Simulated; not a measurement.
Task: Te$_{2}$Pt in space group P-3m1 (No. 164; Te on 2d, Pt on 1a) is relaxed with LDA in a plane-wave PAW code. What lattice parameters of the conventional cell result?

Result: a = 4.020 Å, c = 5.091 Å.

Task: Give the free coordinates with the occupied sites.

Result: In one choice of origin and axes:

```tsv
atom	site	symmetry	x	y	z
Te	2d	3m.	0.3333	0.6667	0.2633
Pt	1a	-3m.	0.0000	0.0000	0.0000
```

Task: Is it a metal or does it have a gap at this level?

Result: No gap at this level.

Measured, for comparison: a (Å) 4.026 [temperature not stated; as given in arXiv:2312.15371] against 4.020; c (Å) 5.221 [temperature not stated; as given in arXiv:2312.15371] against 5.091. The calculation is for a static lattice.

The LDA relaxation kept the symmetry of its start. No spin polarisation was allowed. A crystal of weakly bound layers computed without a dispersion correction: the cell and the soft elastic constants depend strongly on that. Spin–orbit coupling is left out wherever it is not named.

Potentials: the earlier of the program's two PAW sets. The files were generated under PBE; for other functionals the program regenerates the frozen cores, and for LDA and PBEsol the local potential too.
